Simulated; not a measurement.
# Computed properties of YSi₂

YSi2:
Space group P6/mmm (No. 191); a = 4.0702 Å, b = 4.0702 Å, c = 4.0007 Å, α = 90.00°, β = 90.00°, γ = 120.00°

| atom | site | symmetry | x | y | z |
|---|---|---|---|---|---|
| Y | 1a | 6/mmm | 0.0000 | 0.0000 | 0.0000 |
| Si | 2d | -6m2 | 0.3333 | 0.6667 | 0.5000 |

Space group P6/mmm (No. 191); conventional cell a = b = 4.0702 Å, c = 4.0007 Å, α = β = 90.00°, γ = 120.00°.

Method: plane-wave PAW r²SCAN. Structure relaxed to zero pressure with the same functional. Other levels are named where they apply.

**Cell and energy**

```yaml
volume_per_atom: 19.13 Å³
density: 4.20 g/cm³
Formation energy from the elements (no fitted shifts): -0.56 eV/atom
```

**Electronic structure**

```yaml
electronic_character: metallic (no gap)
Density of states at the Fermi level: 0.67 states/eV per atom (mean over ±0.08 eV)
Gap with spin–orbit coupling: none (metallic)
```

**Mechanics**

```yaml
Bulk modulus (Birch–Murnaghan fit): 88.8 GPa
Pressure derivative B′: 3.9
```

**Charges**

```yaml
bader_charges: Y +1.63, Si -0.82 e
```

Measured values beside these (the calculation is for a static lattice, so differences also hold thermal and zero-point effects unless the basis says static lattice):

| quantity | measured | r²SCAN | basis and source |
|---|---|---|---|
| ΔH_f (eV/atom) | -0.64 | -0.56 | room temperature; 298 K; as given in Amanda Wang, Ryan Kingsbury, Matthew McDermott et al., Scientific Reports (2021), doi:10.1038/s41598-021-94550-5 |

Its axis ratio c/a = 0.98 departs by over 6 % from that of the usual cell of this phase: another minimum, or an error of the functional. The r²SCAN relaxation kept the symmetry of its start; whether a distortion lowers the energy is not shown. The run is not spin-polarised. The references are the lowest solids computed at this level, not always the standard phases. Spin–orbit coupling is left out wherever it is not named.

Potentials: the later of the program's two PAW sets.
